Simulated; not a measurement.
We consider fcc Ca, described by PBEsol (plane waves, PAW).

Numerical settings: plane-wave cutoff 520 eV, 18×18×18 k mesh, Fermi–Dirac smearing 0.05 eV, scalar-relativistic PAW data made under PBE.

Pressure at four volumes; x = ln(V/40.627 Å³). One pressure is withheld.

```csv
V (Å³/atom),x,P (GPa)
38.190,-0.0619,1.198
40.627,0.0000,-0.018
42.253,0.0392,-0.679
43.065,0.0583,?
```

**Question.** Pass a parabola P(x) through the three rows shown, estimate the bulk modulus and its pressure derivative near zero pressure, and predict the withheld pressure.

**Answer.** Slopes between the rows: (-0.018 − (1.198))/(0.0000 − (-0.0619)) = -19.64 and (-0.679 − (-0.018))/(0.0392 − (0.0000)) = -16.86 GPa. Their difference over the span 0.1011 is c = 2.78/0.1011 = 27.5 GPa, so P(x) = 1.198 + (-19.64)(x − (-0.0619)) + 27.5 (x − (-0.0619))(x − (0.0000)). At the middle row B = −dP/dx = −[-19.64 + 27.5 × 0.0619] = 17.9 GPa, and B′ = dB/dP = 2c/B = 3.1. At x = 0.0583 the parabola gives -0.970 GPa; the run gives -0.970 GPa. The Birch–Murnaghan fit to the energies at all volumes has B0 = 18.0 GPa and B′ = 3.1.

Measured, for comparison: bulk modulus 18.6 GPa (corrected for temperature and zero-point phonon effects, sources range from 15.9 to 18.7; as tabulated in Levämäki et al. (2014), arXiv:1402.3671). Computed less measured: bulk modulus -3.2 % (inside the range of the sources held).

The program is a code for electronic structure.
